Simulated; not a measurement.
Total density of states per atom from the unnamed program at the r²SCAN level (PAW), in 0.25 eV bins, energy from the valence-band maximum:

```csv
E (eV),states/eV/atom
-7.89,0.00
-7.64,0.00
-7.39,0.00
-7.14,0.00
-6.89,0.06
-6.64,0.33
-6.39,0.47
-6.14,0.52
-5.89,1.00
-5.64,0.84
-5.39,2.00
-5.14,0.68
-4.89,1.22
-4.64,1.14
-4.39,1.50
-4.14,2.89
-3.89,1.53
-3.64,0.20
-3.39,0.00
-3.14,0.00
-2.89,0.00
-2.64,0.00
-2.39,0.00
-2.14,0.00
-1.89,0.00
-1.64,0.00
-1.39,0.01
-1.14,2.39
-0.89,0.00
-0.64,0.00
-0.39,0.00
-0.14,1.50
0.11,0.10
0.36,0.00
0.61,0.00
0.86,0.00
1.11,0.00
1.36,0.00
1.61,0.00
1.86,0.00
2.11,0.00
2.36,0.00
2.61,0.00
2.86,0.00
3.11,0.00
3.36,0.00
3.61,0.00
3.86,0.01
4.11,0.03
4.36,2.42
4.61,0.07
4.86,0.20
5.11,0.42
5.36,0.06
5.61,1.06
5.86,0.14
6.11,0.12
6.36,0.12
6.61,0.17
6.86,0.22
7.11,0.61
7.36,0.38
7.61,0.73
7.86,0.82
8.11,0.62
8.36,0.26
8.61,0.22
```

Task: Pick the material that matches.
A. MnIr, CsCl type
B. RbMnF3, cubic perovskite
C. Rb2NaTlBr6, Fm-3m (Rb on 8c, Na on 4b, Tl on 4a, Br on 24e)
D. MnO, Pmmn (Mn on 2b, O on 2a)

Result: B, RbMnF3, cubic perovskite. Top 1 eV of the valence band: Mn 3d 79 %, F 2p 18 %. Bottom 1 eV of the conduction band: Mn 3d 90 %. Projections are on Löwdin-orthogonalised atomic valence shells; empty p or d shells of many metals are not among them.

Space group Pm-3m (cubic perovskite). A phase with this formula and space group has been measured at room temperature (as given in R. M. Dubrovin, A. C. Garcia-Castro, N. V. Siverin et al., Physical review. B. (2021), arXiv:2110.13026). The r²SCAN relaxation kept the symmetry of its start, as lowered by the spin order; its stability against distortions is not shown here. The final state is antiferromagnetic, chosen from 4 collinear starts compared on coarse meshes (ties went to the first, and starts can fall back to one state), not a proven ground state. Other orbital occupations within this spin state were not tried. No Hubbard U is applied. Scalar-relativistic: spin–orbit coupling is off unless named, which matters more the heavier the elements.

Potentials: the later of the program's two PAW sets.
